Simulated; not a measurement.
# SiHF₂ (doublet): PBE, BLYP, r2SCAN, B97M-V, PBE0, B3LYP, wB97M-V, B2PLYP over vertical spin and charge gaps, def2-QZVPP

How well do these functionals follow the top wave-function level for SiHF₂ (doublet) over vertical spin and charge gaps?

Program: an electronic-structure code, Gaussian basis. Level of theory: def2-QZVPP, all electrons in the functionals, frozen cores in the correlation of double hybrids and RPA. These are calculated values, not measurements.

To be run: PBE, BLYP, r2SCAN, B97M-V, PBE0, B3LYP, wB97M-V, B2PLYP, at charge 0, doublet; charge 0, quartet; charge 1, singlet; charge 1, triplet.

2 further runs of the same task are left out: 2 set aside as unsound or not needed. Runs told in other sessions of the task aren't counted.

### 1 The system

The geometry is a PBE0/def2-TZVP stationary point (not a proven minimum).

4 atoms, charge 0, spin multiplicity 2.

Atoms are counted from 1 here; the program's logs count them from 0.

Bond lengths: Si1–F2 1.592 Å, Si1–F3 1.592 Å, Si1–H4 1.493 Å. Angles: F2–Si1–F3 107.3°, F2–Si1–H4 107.6°, F3–Si1–H4 107.6°.

Coordinates:

| atom | x (Å) | y (Å) | z (Å) |
| --- | --- | --- | --- |
| Si1 | -0.1302 | -0.5070 | 0.0000 |
| F2 | 0.0707 | 0.4153 | -1.2817 |
| F3 | 0.0707 | 0.4153 | 1.2817 |
| H4 | 0.9617 | -1.5258 | 0.0000 |

No dispersion term is added; B97M-V, wB97M-V hold VV10 nonlocal correlation. B3LYP takes the VWN-RPA correlation.

The geometry shown and the zero of energy belong to the point charge 0, doublet. The yardstick, UCCSD(T), and other wave-function levels (R restricted, U unrestricted, valence and pair active spaces) come from earlier runs.

### 2 PBE, charge 0, doublet

The input, in.yaml:

```yaml
crystal:
  periodic: [false, false, false]
  atoms:
    - {symbol: Si, position_ang: [-0.130217, -0.507043, 0.000000]}
    - {symbol: F, position_ang: [0.070738, 0.415258, -1.281724]}
    - {symbol: F, position_ang: [0.070738, 0.415259, 1.281724]}
    - {symbol: H, position_ang: [0.961743, -1.525831, 0.000001]}
basis:
  gaussian: {orbitals: "def2-QZVPP.json"}
magnetization: {spin_polarized: true, initial_magnetization: 1}
hamiltonian: {xc: {name: PBE}}
output: {orbitals: {seedname: orbitals}}
```

Run with:

```console
$ dft run in.yaml --threads 1 --pin off --events-out ev --progress --plain --max-ram 2393MiB
```

Log, cut to the lines that bear on the results:

```text
Functional definition: PBE
  name "PBE"
  cite "Perdew, Burke & Ernzerhof, Phys. Rev. Lett. 77, 3865 (1996) doi:10.1103/PhysRevLett.77.3865"
  parent pbe
[...]
793 factors; their error is unknown
[...]
mean field -13323.67680763 eV, -489.6360915679 hartree, gradient 1.4e-5 eV, S^2 0.751754; 0 other end points of the search recorded, 0 dependent functions left out
reference -13323.67684664 eV, -489.6360930015 hartree; 17, 16 occupied and 197, 198 virtual orbitals, 793 factors
Total energy: -13323.67684664 eV, -489.6360930015 hartree
```

Run time: 4.9 s. Hardware: 1 thread of Arm Neoverse V1, shared host.

From the report: ⟨S²⟩ of the determinant 0.752 (pure doublet: 0.75).

### 3 PBE, charge 0, quartet

in.yaml: that of step 2 with these lines changed.

```diff
@@ -9,3 +9,3 @@
   gaussian: {orbitals: "def2-QZVPP.json"}
-magnetization: {spin_polarized: true, initial_magnetization: 1}
+magnetization: {spin_polarized: true, initial_magnetization: 3}
 hamiltonian: {xc: {name: PBE}}
```

The command is unchanged.

Log, cut to the lines that bear on the results:

```text
Functional definition: PBE
  name "PBE"
  cite "Perdew, Burke & Ernzerhof, Phys. Rev. Lett. 77, 3865 (1996) doi:10.1103/PhysRevLett.77.3865"
  parent pbe
[...]
793 factors; their error is unknown
[...]
mean field -13315.30738370 eV, -489.3285209116 hartree, gradient 9.3e-6 eV, S^2 3.752774; 11 other end points of the search recorded, 0 dependent functions left out
reference -13315.30743308 eV, -489.3285227261 hartree; 18, 15 occupied and 196, 199 virtual orbitals, 793 factors
Total energy: -13315.30743308 eV, -489.3285227261 hartree
```

It took 37 s on 1 thread of Arm Neoverse V1, shared host; peak memory 0.51 GiB.

From the report: ⟨S²⟩ of the determinant 3.753 (pure quartet: 3.75).

From charge 0, doublet: +8.369 eV.

### 4 PBE, charge 1, singlet

in.yaml: that of step 3 with these lines changed.

```diff
@@ -9,3 +9,3 @@
   gaussian: {orbitals: "def2-QZVPP.json"}
-magnetization: {spin_polarized: true, initial_magnetization: 3}
+total_charge: 1
 hamiltonian: {xc: {name: PBE}}
```

Launched as before.

Log, cut to the lines that bear on the results:

```text
Functional definition: PBE
  name "PBE"
  cite "Perdew, Burke & Ernzerhof, Phys. Rev. Lett. 77, 3865 (1996) doi:10.1103/PhysRevLett.77.3865"
  parent pbe
[...]
793 factors; their error is unknown
[...]
mean field -13314.20733284 eV, -489.2880947879 hartree, gradient 4.7e-5 eV, S^2 0.000000; 0 other end points of the search recorded, 0 dependent functions left out
reference -13314.20736333 eV, -489.2880959086 hartree; 16, 16 occupied and 198, 198 virtual orbitals, 793 factors
Total energy: -13314.20736333 eV, -489.2880959086 hartree
```

Run time: 2.7 s. Hardware: 1 thread of Arm Neoverse V1, shared host.

From charge 0, doublet: +9.469 eV.

### 5 PBE, charge 1, triplet

in.yaml: that of step 4 with these lines changed.

```diff
@@ -10,2 +10,3 @@
 total_charge: 1
+magnetization: {spin_polarized: true, initial_magnetization: 2}
 hamiltonian: {xc: {name: PBE}}
```

The command is unchanged.

Log, cut to the lines that bear on the results:

```text
Functional definition: PBE
  name "PBE"
  cite "Perdew, Burke & Ernzerhof, Phys. Rev. Lett. 77, 3865 (1996) doi:10.1103/PhysRevLett.77.3865"
  parent pbe
[...]
793 factors; their error is unknown
[...]
mean field -13310.26276200 eV, -489.1431344834 hartree, gradient 2.0e-5 eV, S^2 2.004067; 6 other end points of the search recorded, 0 dependent functions left out
reference -13310.26279725 eV, -489.1431357788 hartree; 17, 15 occupied and 197, 199 virtual orbitals, 793 factors
Total energy: -13310.26279725 eV, -489.1431357788 hartree
```

Wall time 24 s (1 thread of Arm Neoverse V1, shared host); peak memory 0.43 GiB.

From the report: ⟨S²⟩ of the determinant 2.004 (pure triplet: 2.00).

From charge 0, doublet: +13.414 eV.

### 6 BLYP, charge 0, doublet

in.yaml: that of step 5 with these lines changed.

```diff
@@ -9,5 +9,3 @@
   gaussian: {orbitals: "def2-QZVPP.json"}
-total_charge: 1
-magnetization: {spin_polarized: true, initial_magnetization: 2}
-hamiltonian: {xc: {name: PBE}}
-output: {orbitals: {seedname: orbitals}}
+magnetization: {spin_polarized: true, initial_magnetization: 1}
+hamiltonian: {xc: {name: BLYP}}
```

The command is unchanged.

Log, cut to the lines that bear on the results:

```text
Functional definition: BLYP
  name "BLYP"
  cite "Becke, Phys. Rev. A 38, 3098 (1988) doi:10.1103/PhysRevA.38.3098"
  cite "Lee, Yang & Parr, Phys. Rev. B 37, 785 (1988) doi:10.1103/PhysRevB.37.785"
[...]
793 factors; their error is unknown
[...]
mean field -13332.65472716 eV, -489.9660240251 hartree, gradient 1.5e-5 eV, S^2 0.751594; 0 other end points of the search recorded, 0 dependent functions left out
reference -13332.65500663 eV, -489.9660342954 hartree; 17, 16 occupied and 197, 198 virtual orbitals, 793 factors
Total energy: -13332.65500663 eV, -489.9660342954 hartree
```

Wall time 6 s (1 thread of Arm Neoverse V1, shared host).

From the report: ⟨S²⟩ of the determinant 0.752 (pure doublet: 0.75).

### 7 BLYP, charge 0, quartet

in.yaml: that of step 6 with these lines changed.

```diff
@@ -9,3 +9,3 @@
   gaussian: {orbitals: "def2-QZVPP.json"}
-magnetization: {spin_polarized: true, initial_magnetization: 1}
+magnetization: {spin_polarized: true, initial_magnetization: 3}
 hamiltonian: {xc: {name: BLYP}}
```

Launched as before.

Log, cut to the lines that bear on the results:

```text
Functional definition: BLYP
  name "BLYP"
  cite "Becke, Phys. Rev. A 38, 3098 (1988) doi:10.1103/PhysRevA.38.3098"
  cite "Lee, Yang & Parr, Phys. Rev. B 37, 785 (1988) doi:10.1103/PhysRevB.37.785"
[...]
793 factors; their error is unknown
[...]
mean field -13324.06434137 eV, -489.6503331701 hartree, gradient 5.7e-6 eV, S^2 3.752863; 13 other end points of the search recorded, 0 dependent functions left out
reference -13324.06464741 eV, -489.6503444168 hartree; 18, 15 occupied and 196, 199 virtual orbitals, 793 factors
Total energy: -13324.06464741 eV, -489.6503444168 hartree
```

Run time: 42 s. Hardware: 1 thread of Arm Neoverse V1, shared host; peak memory 0.5 GiB.

From the report: ⟨S²⟩ of the determinant 3.753 (pure quartet: 3.75).

From charge 0, doublet: +8.590 eV.

### 8 BLYP, charge 1, singlet

in.yaml: that of step 7 with these lines changed.

```diff
@@ -9,3 +9,3 @@
   gaussian: {orbitals: "def2-QZVPP.json"}
-magnetization: {spin_polarized: true, initial_magnetization: 3}
+total_charge: 1
 hamiltonian: {xc: {name: BLYP}}
```

The command is unchanged.

Log, cut to the lines that bear on the results:

```text
Functional definition: BLYP
  name "BLYP"
  cite "Becke, Phys. Rev. A 38, 3098 (1988) doi:10.1103/PhysRevA.38.3098"
  cite "Lee, Yang & Parr, Phys. Rev. B 37, 785 (1988) doi:10.1103/PhysRevB.37.785"
[...]
793 factors; their error is unknown
[...]
mean field -13323.30013532 eV, -489.6222491158 hartree, gradient 8.6e-5 eV, S^2 0.000000; 0 other end points of the search recorded, 0 dependent functions left out
reference -13323.30038622 eV, -489.6222583362 hartree; 16, 16 occupied and 198, 198 virtual orbitals, 793 factors
Total energy: -13323.30038622 eV, -489.6222583362 hartree
```

Wall time 3.1 s (1 thread of Arm Neoverse V1, shared host).

From charge 0, doublet: +9.355 eV.

### 9 BLYP, charge 1, triplet

in.yaml: that of step 8 with these lines changed.

```diff
@@ -10,2 +10,3 @@
 total_charge: 1
+magnetization: {spin_polarized: true, initial_magnetization: 2}
 hamiltonian: {xc: {name: BLYP}}
```

Launched as before.

Log, cut to the lines that bear on the results:

```text
Functional definition: BLYP
  name "BLYP"
  cite "Becke, Phys. Rev. A 38, 3098 (1988) doi:10.1103/PhysRevA.38.3098"
  cite "Lee, Yang & Parr, Phys. Rev. B 37, 785 (1988) doi:10.1103/PhysRevB.37.785"
[...]
793 factors; their error is unknown
[...]
mean field -13319.30129685 eV, -489.4752945124 hartree, gradient 4.4e-6 eV, S^2 2.004162; 6 other end points of the search recorded, 0 dependent functions left out
reference -13319.30155748 eV, -489.4753040907 hartree; 17, 15 occupied and 197, 199 virtual orbitals, 793 factors
Total energy: -13319.30155748 eV, -489.4753040907 hartree
```

Wall time 22 s (1 thread of Arm Neoverse V1, shared host); peak memory 0.43 GiB.

From the report: ⟨S²⟩ of the determinant 2.004 (pure triplet: 2.00).

From charge 0, doublet: +13.353 eV.

### 10 r2SCAN, charge 0, doublet

in.yaml: that of step 9 with these lines changed.

```diff
@@ -9,4 +9,3 @@
   gaussian: {orbitals: "def2-QZVPP.json"}
-total_charge: 1
-magnetization: {spin_polarized: true, initial_magnetization: 2}
-hamiltonian: {xc: {name: BLYP}}
+magnetization: {spin_polarized: true, initial_magnetization: 1}
+hamiltonian: {xc: {name: r2SCAN}}
```

The command is unchanged.

Log, cut to the lines that bear on the results:

```text
Functional definition: r2SCAN
  name "r2SCAN"
  cite "Furness, Kaplan, Ning, Perdew & Sun, J. Phys. Chem. Lett. 11, 8208 (2020) doi:10.1021/acs.jpclett.0c02405"
  cite "Furness, Kaplan, Ning, Perdew & Sun, J. Phys. Chem. Lett. 11, 9248 (2020) doi:10.1021/acs.jpclett.0c03077"
  parent r2scan
[...]
793 factors; their error is unknown
[...]
mean field -13330.02334190 eV, -489.8693224006 hartree, gradient 2.3e-5 eV, S^2 0.753087; 0 other end points of the search recorded, 0 dependent functions left out
reference -13330.02335625 eV, -489.8693229278 hartree; 17, 16 occupied and 197, 198 virtual orbitals, 793 factors
Total energy: -13330.02335625 eV, -489.8693229278 hartree
```

Run time: 12 s. Hardware: 1 thread of Arm Neoverse V1, shared host; peak memory 0.28 GiB.

From the report: ⟨S²⟩ of the determinant 0.753 (pure doublet: 0.75).

### 11 r2SCAN, charge 0, quartet

in.yaml: that of step 10 with these lines changed.

```diff
@@ -9,3 +9,3 @@
   gaussian: {orbitals: "def2-QZVPP.json"}
-magnetization: {spin_polarized: true, initial_magnetization: 1}
+magnetization: {spin_polarized: true, initial_magnetization: 3}
 hamiltonian: {xc: {name: r2SCAN}}
```

The command is unchanged.

Log, cut to the lines that bear on the results:

```text
Functional definition: r2SCAN
  name "r2SCAN"
  cite "Furness, Kaplan, Ning, Perdew & Sun, J. Phys. Chem. Lett. 11, 8208 (2020) doi:10.1021/acs.jpclett.0c02405"
  cite "Furness, Kaplan, Ning, Perdew & Sun, J. Phys. Chem. Lett. 11, 9248 (2020) doi:10.1021/acs.jpclett.0c03077"
  parent r2scan
[...]
793 factors; their error is unknown
[...]
mean field -13321.51705729 eV, -489.5567222068 hartree, gradient 3.9e-5 eV, S^2 3.755549; 10 other end points of the search recorded, 0 dependent functions left out
reference -13321.51707643 eV, -489.5567229103 hartree; 18, 15 occupied and 196, 199 virtual orbitals, 793 factors
Total energy: -13321.51707643 eV, -489.5567229103 hartree
```

Wall time 69 s (1 thread of Arm Neoverse V1, shared host); peak memory 0.52 GiB.

From the report: ⟨S²⟩ of the determinant 3.756 (pure quartet: 3.75).

From charge 0, doublet: +8.506 eV.

### 12 r2SCAN, charge 1, singlet

in.yaml: that of step 11 with these lines changed.

```diff
@@ -9,3 +9,3 @@
   gaussian: {orbitals: "def2-QZVPP.json"}
-magnetization: {spin_polarized: true, initial_magnetization: 3}
+total_charge: 1
 hamiltonian: {xc: {name: r2SCAN}}
```

Launched as before.

Log, cut to the lines that bear on the results:

```text
Functional definition: r2SCAN
  name "r2SCAN"
  cite "Furness, Kaplan, Ning, Perdew & Sun, J. Phys. Chem. Lett. 11, 8208 (2020) doi:10.1021/acs.jpclett.0c02405"
  cite "Furness, Kaplan, Ning, Perdew & Sun, J. Phys. Chem. Lett. 11, 9248 (2020) doi:10.1021/acs.jpclett.0c03077"
  parent r2scan
[...]
793 factors; their error is unknown
[...]
mean field -13320.31545881 eV, -489.5125642773 hartree, gradient 1.8e-5 eV, S^2 0.000000; 0 other end points of the search recorded, 0 dependent functions left out
reference -13320.31546718 eV, -489.5125645846 hartree; 16, 16 occupied and 198, 198 virtual orbitals, 793 factors
Total energy: -13320.31546718 eV, -489.5125645846 hartree
```

It took 7 s on 1 thread of Arm Neoverse V1, shared host.

From charge 0, doublet: +9.708 eV.

### 13 r2SCAN, charge 1, triplet

in.yaml: that of step 12 with these lines changed.

```diff
@@ -10,2 +10,3 @@
 total_charge: 1
+magnetization: {spin_polarized: true, initial_magnetization: 2}
 hamiltonian: {xc: {name: r2SCAN}}
```

Launched as before.

Log, cut to the lines that bear on the results:

```text
Functional definition: r2SCAN
  name "r2SCAN"
  cite "Furness, Kaplan, Ning, Perdew & Sun, J. Phys. Chem. Lett. 11, 8208 (2020) doi:10.1021/acs.jpclett.0c02405"
  cite "Furness, Kaplan, Ning, Perdew & Sun, J. Phys. Chem. Lett. 11, 9248 (2020) doi:10.1021/acs.jpclett.0c03077"
  parent r2scan
[...]
793 factors; their error is unknown
[...]
mean field -13316.45377591 eV, -489.3706500480 hartree, gradient 5.4e-5 eV, S^2 2.009392; 5 other end points of the search recorded, 0 dependent functions left out
reference -13316.45378702 eV, -489.3706504565 hartree; 17, 15 occupied and 197, 199 virtual orbitals, 793 factors
Total energy: -13316.45378702 eV, -489.3706504565 hartree
```

It took 38 s on 1 thread of Arm Neoverse V1, shared host; peak memory 0.45 GiB.

From the report: ⟨S²⟩ of the determinant 2.009 (pure triplet: 2.00).

From charge 0, doublet: +13.570 eV.

(Continued in part 2 of 3.)
